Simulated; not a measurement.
1T (CdI2-type) TiSe2 (undistorted form, which takes a superstructure on cooling) was calculated with r²SCAN (plane waves, PAW).

Settings: plane-wave cutoff 600 eV, 24×24×12 k mesh (along the axes of the cell as run), Fermi–Dirac smearing 0.033 eV (set by the program), no spin polarisation, scalar-relativistic PAW data made under PBE.

Cell (relaxed at this level):

Space group P-3m1 (No. 164); a = b = 3.5614 Å, c = 6.3135 Å, α = β = 90.00°, γ = 120.00°

| atom | site | symmetry | x | y | z |
|---|---|---|---|---|---|
| Ti | 1a | -3m. | 0.0000 | 0.0000 | 0.0000 |
| Se | 2d | 3m. | 0.3333 | 0.6667 | 0.2404 |

Give the computed elastic constant C13, elastic constant C33, elastic constant C12, elastic constant C44, elastic constant C11 and elastic constant C66.


- elastic constant C13: 6.25 GPa
- elastic constant C33: 20.7 GPa
- elastic constant C12: 24.1 GPa
- elastic constant C44: 7.42 GPa
- elastic constant C11: 109 GPa
- elastic constant C66: 42.6 GPa

Measured, for comparison: elastic constant C33 39 ± 3 GPa (temperature not stated, not corrected to a static lattice, our sources range from 39.0 to 45.6; as tabulated in Björkman et al. (2012), arXiv:1206.3542). Computed (rounded) less measured: elastic constant C33 not scored (sources differ).

Note: the cell comes from a level without a dispersion term, which matters for the spacing of layers, chains or molecules; the cell has widely spaced layers and the level no dispersion term, so their spacing and the moduli can rest on weak binding.

Elastic constants are with the ions relaxed.
